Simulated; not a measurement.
**Al₂H₂ (triplet): one geometry, many settings at scale of all distances = 1.517**

Aim: run Al₂H₂ (triplet) at one geometry under a spread of methods and options, and see what each costs and gives.

Computed with an electronic-structure code, Gaussian basis. Level: the settings change from run to run.

15 further runs of the same task are left out: 13 that didn't finish, 2 set aside as unsound or not needed.

### 1 The geometry

The geometry derives from a PBE0/def2-TZVP stationary point (not a proven minimum). All distances are scaled together.

4 atoms, charge 0, spin multiplicity 3.

Atoms are counted from 1 here; the program's logs count them from 0.

No contacts short enough for the rule that draws bonds.

### 2 BCCD(T) on UHF/6-31G*

in.yaml reads:

```yaml
crystal:
  periodic: [false, false, false]
  atoms:
    - {symbol: Al, position_ang: [0.000000, 0.000000, 1.744559]}
    - {symbol: Al, position_ang: [0.000000, 0.000000, -1.744559]}
    - {symbol: H, position_ang: [0.000000, 0.000000, 4.133141]}
    - {symbol: H, position_ang: [0.000000, 0.000000, -4.133141]}
basis:
  gaussian: {orbitals: "6-31G*"}
magnetization: {spin_polarized: true, initial_magnetization: 2}
correlation: {method: bccd_t, electrons: valence}
scf: {lower_state_search: off}
output: {forces: true}
```

Command:

```bash
> dft run in.yaml --threads 1 --pin off --events-out ev --progress --plain --max-ram 2393MiB
```

Standard output (excerpt; [...] marks lines left out):

```text
Functional definition: HF
  name "HF"
  cite "Fock, Z. Phys. 61, 126 (1930) doi:10.1007/BF01340294"
  parent pbe
[...]
394 factors; integrals over basis functions are off by at most 3.5e-4 eV
[...]
mean field -13190.83048354 eV, -484.7540792041 hartree, gradient 2.9e-6 eV, S^2 2.389785; 1 other end points of the search recorded, 0 dependent functions left out
10 core orbitals not correlated: weight in the atoms' cores, before any rotation towards them, 1.000 or more for the frozen orbitals, at most 0.000 for the correlated occupied ones
reference -13190.83048354 eV, -484.7540792041 hartree; 5, 3 occupied and 27, 29 virtual orbitals, 394 factors
second order -1.90524271 eV of doubles, -0.00000000 eV of singles
cycle   1  -2.50541240 eV  change   -6.0e-1 eV  update   1.0e-1
[...]
cycle  27  -3.14420101 eV  change   -1.6e-7 eV  update   2.9e-7
perturbative correction -0.14648934 eV, -0.0053833839 hartree
[...]
WARN: the results are in doubt because the forces break the atoms' symmetry
Total energy: -13194.12117389 eV, -484.8750098441 hartree
Atom 0 at     0.000000     0.000000     1.744559 Å, force     0.000000    -0.000000     0.970006 eV/Å
Atom 1 at     0.000000     0.000000    -1.744559 Å, force     0.000000     0.000000    -0.233318 eV/Å
Atom 2 at     0.000000     0.000000     4.133141 Å, force     0.000000    -0.000000    -1.633838 eV/Å
Atom 3 at     0.000000     0.000000    -4.133141 Å, force     0.000000     0.000000     0.897150 eV/Å
Dipole moment:    -0.000000    -0.000000    -0.092987 e Å
In doubt: the forces break the atoms' symmetry
Checks for a lower state left out: starts, cluster_reference, orbital_swaps, neighbouring_geometries, increment
```

It took 2.7 s on 1 thread of Arm Neoverse V1, shared host.

From the report: ⟨S²⟩ of the determinant 2.390 (pure triplet: 2.00); correlation -3.2907 eV; largest double amplitude 0.13. Mind the lines of doubt at the end of the log.

### 3 MP2 on ROHF/6-31++G**

in.yaml reads:

```yaml
crystal:
  periodic: [false, false, false]
  atoms:
    - {symbol: Al, position_ang: [0.000000, 0.000000, 1.744559]}
    - {symbol: Al, position_ang: [0.000000, 0.000000, -1.744559]}
    - {symbol: H, position_ang: [0.000000, 0.000000, 4.133141]}
    - {symbol: H, position_ang: [0.000000, 0.000000, -4.133141]}
basis:
  gaussian: {orbitals: "6-31++G**"}
magnetization: {spin_polarized: false, initial_magnetization: 2}
correlation: {method: mp2, electrons: valence}
```

Same command.

Standard output (excerpt; [...] marks lines left out):

```text
Functional definition: HF
  name "HF"
  cite "Fock, Z. Phys. 61, 126 (1930) doi:10.1007/BF01340294"
  parent pbe
[...]
472 factors; integrals over basis functions are off by at most 8.0e-4 eV
[...]
mean field -13190.60327871 eV, -484.7457295807 hartree, gradient 2.9e-6 eV, S^2 2.000000; 10 other end points of the search recorded, 0 dependent functions left out
[...]
10 core orbitals not correlated: weight in the atoms' cores, before any rotation towards them, 1.000 or more for the frozen orbitals, at most 0.000 for the correlated occupied ones
reference -13190.60327871 eV, -484.7457295807 hartree; 5, 3 occupied and 43, 45 virtual orbitals, 472 factors
second order -2.38468142 eV of doubles, -0.07379064 eV of singles
Total energy: -13193.06175078 eV, -484.8360767627 hartree
```

Run time: 2.3 s. Hardware: 1 thread of Arm Neoverse V1, shared host.

### 4 MRCISD+Q(relaxed)(4,7)/6-31G

in.yaml: that of step 3 with these lines changed.

```diff
@@ -8,4 +8,4 @@
 basis:
-  gaussian: {orbitals: "6-31++G**"}
+  gaussian: {orbitals: 6-31G}
 magnetization: {spin_polarized: false, initial_magnetization: 2}
-correlation: {method: mp2, electrons: valence}
+correlation: {method: fic_mrcisd_q_relaxed, electrons: valence, active_space: {window: {electrons: 4, orbitals: 7}, states: [{multiplicity: 3, weights: [0.5, 1]}, {multiplicity: 5, weights: [1]}]}}
```

Launched as before.

Standard output (excerpt; [...] marks lines left out):

```text
Functional definition: HF
  name "HF"
  cite "Fock, Z. Phys. 61, 126 (1930) doi:10.1007/BF01340294"
  parent pbe
[...]
585 factors; integrals over basis functions are off by at most 1.2e-7 eV
[...]
mean field -13190.37341545 eV, -484.7372822615 hartree, gradient 4.1e-6 eV, S^2 2.000000; 8 other end points of the search recorded, 0 dependent functions left out
reference -13189.36172801 eV, -484.7001034339 hartree; 15, 13 occupied and 15, 17 virtual orbitals, 585 factors
state -13191.10473616 eV, -484.7641578019 hartree
state -13191.10473616 eV, -484.7641578019 hartree
contracted CI cycle   1: correlation 0.00000000 eV, 0.0000000000 hartree, residual 6.11e0 eV
contracted CI cycle   2: correlation -1.65470822 eV, -0.0608094057 hartree, residual 2.20e0 eV
contracted CI cycle   3: correlation -1.83507090 eV, -0.0674376116 hartree, residual 9.98e-1 eV
[...]
contracted CI cycle   9: correlation -1.94976172 eV, -0.0716524215 hartree, residual 1.82e-2 eV
contracted CI cycle  10: correlation -1.94978041 eV, -0.0716531085 hartree, residual 1.19e-2 eV
contracted CI cycle  11: correlation -1.94978726 eV, -0.0716533603 hartree, residual 6.39e-3 eV
contracted CI cycle  12: correlation -1.94978925 eV, -0.0716534332 hartree, residual 3.24e-3 eV
contracted CI cycle  13: correlation -1.94978969 eV, -0.0716534496 hartree, residual 1.59e-3 eV
contracted CI cycle  14: correlation -1.94978981 eV, -0.0716534538 hartree, residual 8.25e-4 eV
contracted CI cycle  15: correlation -1.94978984 eV, -0.0716534550 hartree, residual 4.18e-4 eV
state -13189.58202386 eV, -484.7081991570 hartree; corrected -13191.85082015 eV, -484.7915758828 hartree
an earlier search ended where averaged states of different weights were degenerate, so these states were given the mean of their weights and the orbitals were optimised with it
Total energy: -13192.70965876 eV, -484.8231376195 hartree
```

Run time: 4.8 s. Hardware: 1 thread of Arm Neoverse V1, shared host.

From the report: 108 determinants; active occupations (of the averaged states) 1.48, 1.00, 0.58, 0.58, 0.12, 0.12, 0.12.

### 5 CCSDT(Q)/B on ROHF/6-31G

in.yaml: that of step 4 with these lines changed.

```diff
@@ -10,2 +10,2 @@
 magnetization: {spin_polarized: false, initial_magnetization: 2}
-correlation: {method: fic_mrcisd_q_relaxed, electrons: valence, active_space: {window: {electrons: 4, orbitals: 7}, states: [{multiplicity: 3, weights: [0.5, 1]}, {multiplicity: 5, weights: [1]}]}}
+correlation: {method: ccsdt_q_b, electrons: valence}
```

Same command.

Standard output (excerpt; [...] marks lines left out):

```text
Functional definition: HF
  name "HF"
  cite "Fock, Z. Phys. 61, 126 (1930) doi:10.1007/BF01340294"
  parent pbe
[...]
585 factors; integrals over basis functions are off by at most 1.2e-7 eV
[...]
mean field -13190.37341545 eV, -484.7372822615 hartree, gradient 4.1e-6 eV, S^2 2.000000; 13 other end points of the search recorded, 0 dependent functions left out
[...]
determinant -13190.37341545 eV, -484.7372822615 hartree, with singles and doubles -13193.08193162 eV, -484.8368183950 hartree
determinant -13189.36172801 eV, -484.7001034339 hartree, with singles and doubles -13193.05702523 eV, -484.8359031020 hartree
determinant -13188.79678329 eV, -484.6793420985 hartree, with singles and doubles -13191.56325026 eV, -484.7810078844 hartree
determinant -13188.68719076 eV, -484.6753146472 hartree, with singles and doubles -13191.45772088 eV, -484.7771297510 hartree
[...]
determinant -13187.75734546 eV, -484.6411434627 hartree, with singles and doubles -13191.85575653 eV, -484.7917572914 hartree
determinant -13190.37341545 eV, -484.7372822615 hartree, with singles and doubles -13193.09542876 eV, -484.8373144055 hartree
determinant -13189.36172801 eV, -484.7001034339 hartree, with singles and doubles -13193.05952043 eV, -484.8359947989 hartree
10 core orbitals not correlated: weight in the atoms' cores, before any rotation towards them, 1.000 or more for the frozen orbitals, at most 0.000 for the correlated occupied ones
reference -13189.36172801 eV, -484.7001034339 hartree; 5, 3 occupied and 15, 17 virtual orbitals, 585 factors
second order -2.26904528 eV of doubles, -0.18427097 eV of singles
cycle   1  -2.83656672 eV  change   -8.2e-1 eV  update   1.3e-1
[...]
cycle  23  -3.96879885 eV  change   -9.9e-8 eV  update   3.7e-7
perturbative correction -0.01190473 eV, -0.0004374907 hartree
WARN: these amplitudes may be one of several solutions (largest doubles amplitude 0.32, level shift 2.65 eV)
Total energy: -13193.34243159 eV, -484.8463915923 hartree
```

Wall time 8 s (1 thread of Arm Neoverse V1, shared host).

From the report: correlation -3.9807 eV; T1 0.058; largest double amplitude 0.32. The report flags that the cluster equations may have other roots.

### 6 BCCD(T)/6-31++G**

in.yaml: that of step 5 with these lines changed.

```diff
@@ -8,4 +8,6 @@
 basis:
-  gaussian: {orbitals: 6-31G}
+  gaussian: {orbitals: "6-31++G**"}
 magnetization: {spin_polarized: false, initial_magnetization: 2}
-correlation: {method: ccsdt_q_b, electrons: valence}
+hamiltonian: {xc: {name: PBE}}
+correlation: {method: bccd_t, electrons: outside_noble_gas, diis_vectors: 1}
+scf: {lower_state_search: full}
```

Same command.

Standard output (excerpt; [...] marks lines left out):

```text
Functional definition: PBE
  name "PBE"
  cite "Perdew, Burke & Ernzerhof, Phys. Rev. Lett. 77, 3865 (1996) doi:10.1103/PhysRevLett.77.3865"
  parent pbe
[...]
472 factors; integrals over basis functions are off by at most 8.0e-4 eV
[...]
mean field -13211.98349615 eV, -485.5314380795 hartree, gradient 8.4e-6 eV, S^2 2.000000; 19 other end points of the search recorded, 0 dependent functions left out
[...]
10 core orbitals not correlated: weight in the atoms' cores, before any rotation towards them, 1.000 or more for the frozen orbitals, at most 0.000 for the correlated occupied ones
reference -13189.16022953 eV, -484.6926985013 hartree; 5, 3 occupied and 43, 45 virtual orbitals, 472 factors
second order -3.44779197 eV of doubles, -0.51446009 eV of singles
cycle   1  -3.95527732 eV  change    -1.0e0 eV  update   1.2e-1
[...]
cycle  29  -4.80297950 eV  change    2.0e-6 eV  update   3.5e-6
perturbative correction -0.25436906 eV, -0.0093478904 hartree
WARN: the results are in doubt because among natural orbitals full CI differs from the method by -0.084 eV
Total energy: -13194.21757809 eV, -484.8785526329 hartree
In doubt: among natural orbitals full CI differs from the method by -0.084 eV
```

It took 21 s on 1 thread of Arm Neoverse V1, shared host.

From the report: correlation -5.0573 eV; largest double amplitude 0.20. The program marks this result as in doubt; its last lines say why.

### 7 All runs side by side

Where basis and cores are those of an earlier FCI/6-31G run (-13193.3445 eV), and the state is the same kind, the miss against it is given. † marks a result that the program doubts.

```
                                                level         correlated  functions  energy (eV)  from FCI (meV)   time
                              BCCD(T) on UHF/6-31G* †            valence         42  -13194.1212                  2.7 s
                                MP2 on ROHF/6-31++G**            valence         58  -13193.0618                  2.3 s
MRCISD+Q(relaxed)(4,7)/6-31G (mean of several states)            valence         30  -13192.7097                  4.8 s
                           CCSDT(Q)/B on ROHF/6-31G †            valence         30  -13193.3424             2.1    8 s
                BCCD(T)/6-31++G** (on PBE orbitals) †  outside noble gas         58  -13194.2176                   21 s
```

### 8 Outcome

```
quantity                                        value
    runs                                            5
quickest                 MP2 on ROHF/6-31++G**, 2.3 s
 slowest  BCCD(T)/6-31++G** (on PBE orbitals) †, 21 s
```

In words: Total energies in different bases, with other cores or another treatment of relativity can't be set against each other. BCCD(T)/6-31++G** (on PBE orbitals) † took 9 times as long as MP2 on ROHF/6-31++G**; the jobs differ in more than the method.
